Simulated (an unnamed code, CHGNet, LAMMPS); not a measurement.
Ladder of methods for the equilibrium volume per atom of A-type hexagonal La2O3

Reference value: 16.44 Å³/atom (measured, room temperature, not corrected to a static lattice, equation of state from high-pressure X-ray diffraction; as tabulated in Ibáñez et al. (2020), arXiv:2005.12956).

Problem. What do ionic model ilett1993, CHGNet 0.3.0, LDA, BLYP, PBE, PBEsol, revPBE, PBE-D4, PBEsol-D3(BJ), r²SCAN, r²SCAN-D4, HSE06 give, and how far is each from the reference?

Solution. 
| level (code) | value (Å³/atom) | difference (%) |
|---|---|---|
| ionic model ilett1993 (shell model, LAMMPS) | 16.21 | -1.4 |
| CHGNet 0.3.0 | 16.69 | +1.5 |
| LDA (unnamed code) | 15.54 | -5.5 |
| BLYP (unnamed code) | 17.33 | +5.4 |
| PBE (unnamed code) | 16.64 | +1.2 |
| PBEsol (unnamed code) | 15.96 | -2.9 |
| revPBE (unnamed code) | 16.98 | +3.3 |
| PBE-D4 (unnamed code) | 16.24 | -1.2 |
| PBEsol-D3(BJ) (unnamed code) | 15.56 | -5.4 |
| r²SCAN (unnamed code) | 16.43 | -0.1 |
| r²SCAN-D4 (unnamed code) | 16.30 | -0.9 |
| HSE06 (unnamed code) | 16.33 | -0.7 |

The reference is not for a static lattice or low temperature, so close values are not ranked against it. Off by more than 3.8 %, or 5.2 % on the side where a correction would as a rule narrow the miss (bounds picked here): LDA (-5.5 %), BLYP (+5.4 %), PBEsol-D3(BJ) (-5.4 %).

The reference isn't brought to a static lattice, while the calculations are for one, so the differences are not the levels' errors alone. A static lattice is as a rule a little smaller than the measured one.  Cutoffs and k meshes differ between the levels. The unnamed code's density-functional and Hartree–Fock values are scalar-relativistic unless marked +SOC, with PAW data made under PBE.

Empirical potentials (ionic model ilett1993) are fitted to chosen data: where that held the value shown, agreement is built in, and what lay outside the fit can be far off. Machine-learned potentials (CHGNet 0.3.0) are trained on DFT data: a solid inside that data is no test of them.

Differences are worked out from the printed values.

The unnamed code is a program for electronic structure.
